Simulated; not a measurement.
We consider cuprite Ag₂O, described by r²SCAN+rVV10 (PAW).

Run with plane-wave cutoff 560 eV, 8×8×8 k mesh, Fermi–Dirac smearing 0.01 eV, no spin polarisation, scalar-relativistic PAW data made under PBE.

The cell is scaled about its equilibrium volume:

| V (Å³/atom) | P (GPa) | direct gap at Γ (eV) |
|---|---|---|
| 16.565 | 6.39 | 0.350 |
| 16.917 | 4.00 | 0.312 |
| 17.270 | 1.88 | 0.277 |
| 17.622 | 0.00 | 0.245 |
| 17.974 | -1.66 | 0.215 |
| 18.327 | -3.13 | 0.188 |
| 18.679 | -4.44 | 0.163 |

A straight line through the gaps at Γ against ln V gives a volume deformation potential dE_g(Γ)/d ln V of -1.6 eV: the gap at Γ widens under compression.

Measured, for comparison: band gap 1.2 eV (temperature not stated, not corrected to a static lattice, photoconductivity; as tabulated in He and Franchini (2017), arXiv:1706.08159).

Spin–orbit coupling is not included.
